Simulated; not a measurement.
1T (CdI2-type) TiSe2, treated with r²SCAN (PAW).

Settings: plane-wave cutoff 600 eV, 24×24×12 k mesh (along the axes of the cell as run), Fermi–Dirac smearing of 0.033 eV width (set automatically), no spin polarisation, scalar-relativistic PAW data made under PBE.

Computed at the level's own relaxed cell.

Elastic tensor (GPa, Voigt notation, ions relaxed):

```
  109.3    24.1     6.2    -2.0     0.0     0.0
   24.1   109.3     6.2     2.0     0.0     0.0
    6.2     6.2    20.7     0.0     0.0     0.0
   -2.0     2.0     0.0     7.4     0.0     0.0
    0.0     0.0     0.0     0.0     7.4    -2.0
    0.0     0.0     0.0     0.0    -2.0    42.6
```

Task: Work out the Voigt, Reuss and Hill averages of the bulk and shear moduli, Young's modulus and Poisson's ratio from the printed constants.

Result: K_V = [C11 + C22 + C33 + 2(C12 + C13 + C23)]/9 = [239.3 + 2 × 36.5]/9 = 34.7 GPa. G_V = [239.3 − 36.5 + 3 × 57.4]/15 = 25.0 GPa. From the compliances S = C⁻¹, K_R = 17.9 and G_R = 12.5 GPa. Hill means: K = 26.3, G = 18.8 GPa. E = 9KG/(3K + G) = 46 GPa, ν = (3K − 2G)/(6K + 2G) = 0.21, K/G = 1.40.

Measured, for comparison: elastic constant C33 39 ± 3 GPa (temperature not stated, not corrected to a static lattice, sources range from 39.0 to 45.6; as tabulated in Björkman et al. (2012), arXiv:1206.3542). Computed less measured: elastic constant C33 -47 % (-47 % to -55 % over the range).

Note: the cell comes from a level without a dispersion term, which matters for the spacing of layers, chains or molecules; the cell has widely spaced layers and the level no dispersion term, so their spacing and the moduli can rest on weak binding.

The program is a quantum-chemistry and plane-wave code.
